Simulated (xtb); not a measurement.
xtb input (GFN1-xTB):

```bash
xtb mol.xyz --gfn 1 --sp --chrg 0 --uhf 1
```
mol.xyz:
```
4

Si     0.31425610     0.31069420     0.31162611
Cl    -0.87062198    -0.88173458     1.49949506
Cl     1.49211569    -0.87627774    -0.88862368
Cl    -0.88029285     1.50214651    -0.86750464
```

Output:

```
-----------------------------------------------------------
     |                   =====================                   |
     |                           x T B                           |
     |                   =====================                   |
     |                         S. Grimme                         |
     |          Mulliken Center for Theoretical Chemistry        |
     |                    University of Bonn                     |
      -----------------------------------------------------------

   xtb is free software: you can redistribute it and/or modify it under
   the terms of the GNU Lesser General Public License as published by
   the Free Software Foundation, either version 3 of the License, or
   (at your option) any later version.

   xtb is distributed in the hope that it will be useful,
   but WITHOUT ANY WARRANTY; without even the implied warranty of
   MERCHANTABILITY or FITNESS FOR A PARTICULAR PURPOSE.  See the
   GNU Lesser General Public License for more details.

   Cite this work as:
   * C. Bannwarth, E. Caldeweyher, S. Ehlert, A. Hansen, P. Pracht,
     J. Seibert, S. Spicher, S. Grimme, WIREs Comput. Mol. Sci., 2020, 11,
     e01493. DOI: 10.1002/wcms.1493

   for GFN2-xTB:
   * C. Bannwarth, S. Ehlert and S. Grimme., J. Chem. Theory Comput., 2019,
     15, 1652-1671. DOI: 10.1021/acs.jctc.8b01176
   for GFN1-xTB:
   * S. Grimme, C. Bannwarth, P. Shushkov, J. Chem. Theory Comput., 2017,
     13, 1989-2009. DOI: 10.1021/acs.jctc.7b00118
   for GFN0-xTB:
   * P. Pracht, E. Caldeweyher, S. Ehlert, S. Grimme, ChemRxiv, 2019, preprint.
     DOI: 10.26434/chemrxiv.8326202.v1
   for GFN-FF:
   * S. Spicher and S. Grimme, Angew. Chem. Int. Ed., 2020, 59, 15665-15673.
     DOI: 10.1002/anie.202004239

   for ALPB and GBSA implicit solvation:
   * S. Ehlert, M. Stahn, S. Spicher, S. Grimme, J. Chem. Theory Comput.,
     2021, 17, 4250-4261. DOI: 10.1021/acs.jctc.1c00471

   for ddCOSMO and CPCM-X implicit solvation:
   * M. Stahn, S. Ehlert, S. Grimme, J. Phys. Chem. A,
     2023, XX, XXXX-XXXX. DOI: 10.1021/acs.jpca.3c04382

   for DFT-D4:
   * E. Caldeweyher, C. Bannwarth and S. Grimme, J. Chem. Phys., 2017,
     147, 034112. DOI: 10.1063/1.4993215
   * E. Caldeweyher, S. Ehlert, A. Hansen, H. Neugebauer, S. Spicher,
     C. Bannwarth and S. Grimme, J. Chem. Phys., 2019, 150, 154122.
     DOI: 10.1063/1.5090222
   * E. Caldeweyher, J.-M. Mewes, S. Ehlert and S. Grimme, Phys. Chem. Chem. Phys.
     2020, 22, 8499-8512. DOI: 10.1039/D0CP00502A

   for sTDA-xTB:
   * S. Grimme and C. Bannwarth, J. Chem. Phys., 2016, 145, 054103.
     DOI: 10.1063/1.4959605

   in the mass-spec context:
   * V. Asgeirsson, C. Bauer and S. Grimme, Chem. Sci., 2017, 8, 4879.
[...]
        12        2.0000           -0.4597366             -12.5101
        13        1.0000           -0.3345817              -9.1044 (HOMO)
        14                         -0.1568080              -4.2670 (LUMO)
        15                         -0.1568080              -4.2670
        16                         -0.1464631              -3.9855
        17                         -0.0543986              -1.4803
        18                         -0.0543986              -1.4803
       ...                                ...                  ...
        36                          0.8549848              23.2653
      -------------------------------------------------------------
                  HL-Gap            0.1777737 Eh            4.8375 eV
             Fermi-level           -0.3214270 Eh           -8.7465 eV

 SCC (total)                   0 d,  0 h,  0 min,  0.012 sec
 SCC setup                      ...        0 min,  0.000 sec (  1.265%)
 Dispersion                     ...        0 min,  0.000 sec (  0.536%)
 classical contributions        ...        0 min,  0.000 sec (  0.575%)
 integral evaluation            ...        0 min,  0.003 sec ( 24.330%)
 iterations                     ...        0 min,  0.004 sec ( 33.365%)
 molecular gradient             ...        0 min,  0.004 sec ( 37.435%)
 printout                       ...        0 min,  0.000 sec (  2.277%)

         :::::::::::::::::::::::::::::::::::::::::::::::::::::
         ::                     SUMMARY                     ::
         :::::::::::::::::::::::::::::::::::::::::::::::::::::
         :: total energy             -14.741913367380 Eh    ::
         :: gradient norm              0.011987751830 Eh/a0 ::
         :: HOMO-LUMO gap              4.837468397845 eV    ::
         ::.................................................::
         :: SCC energy               -14.771431736723 Eh    ::
         :: -> electrostatic           0.003473732580 Eh    ::
         :: repulsion energy           0.031711455123 Eh    ::
         :: dispersion energy         -0.002193085780 Eh    ::
         :: halogen bond corr.         0.000000000000 Eh    ::
         :: add. restraining           0.000000000000 Eh    ::
         :: total charge              -0.000000000000 e     ::
         :::::::::::::::::::::::::::::::::::::::::::::::::::::

           -------------------------------------------------
          |                Property Printout                |
           -------------------------------------------------

    * Orbital Energies and Occupations

         #    Occupation            Energy/Eh            Energy/eV
      -------------------------------------------------------------
         1        2.0000           -0.9095450             -24.7500
         2        2.0000           -0.9095450             -24.7500
         3        2.0000           -0.9066717             -24.6718
         4        2.0000           -0.5828084             -15.8590
         5        2.0000           -0.5026132             -13.6768
         6        2.0000           -0.5026132             -13.6768
         7        2.0000           -0.4901878             -13.3387
         8        2.0000           -0.4838266             -13.1656
         9        2.0000           -0.4838266             -13.1656
        10        2.0000           -0.4660196             -12.6810
        11        2.0000           -0.4660196             -12.6810
        12        2.0000           -0.4597366             -12.5101
        13        1.0000           -0.3345817              -9.1044 (HOMO)
        14                         -0.1568080              -4.2670 (LUMO)
        15                         -0.1568080              -4.2670
        16                         -0.1464631              -3.9855
        17                         -0.0543986              -1.4803
Note: The following floating-point exceptions are signalling: IEEE_DENORMAL
normal termination of xtb
        18                         -0.0543986              -1.4803
        19                         -0.0462285              -1.2579
        20                         -0.0423492              -1.1524
        21                         -0.0423492              -1.1524
        22                         -0.0382511              -1.0409
        23                         -0.0382268              -1.0402
        24                         -0.0382268              -1.0402
       ...                                ...                  ...
        36                          0.8549848              23.2653
      -------------------------------------------------------------
                  HL-Gap            0.1777737 Eh            4.8375 eV
             Fermi-level           -0.3214270 Eh           -8.7465 eV

  Mulliken/CM5 charges         n(s)   n(p)   n(d)
     1Si    0.34578  0.21875   1.283  1.403  0.968
     2Cl   -0.11526 -0.07292   1.896  5.219  0.000
     3Cl   -0.11526 -0.07292   1.896  5.219  0.000
     4Cl   -0.11526 -0.07292   1.896  5.219  0.000

Wiberg/Mayer (AO) data.
largest (>0.10) Wiberg bond orders for each atom

 ---------------------------------------------------------------------------
     #   Z sym  total        # sym  WBO       # sym  WBO       # sym  WBO
 ---------------------------------------------------------------------------
     1  14 Si   4.098 --     2 Cl   1.366     4 Cl   1.366     3 Cl   1.366
     2  17 Cl   1.451 --     1 Si   1.366
     3  17 Cl   1.451 --     1 Si   1.366
     4  17 Cl   1.451 --     1 Si   1.366
 ---------------------------------------------------------------------------

Topologies differ in total number of bonds
Writing topology from bond orders to xtbtopo.mol

 dipole moment from electron density (au)
     X       Y       Z
   0.3065   0.3030   0.3039  total (Debye):    1.340

           -------------------------------------------------
          | TOTAL ENERGY              -14.741913367380 Eh   |
          | GRADIENT NORM               0.011987751830 Eh/α |
          | HOMO-LUMO GAP               4.837468397845 eV   |
           -------------------------------------------------

------------------------------------------------------------------------
------------------------------------------------------------------------
 total:
 SCF:
```
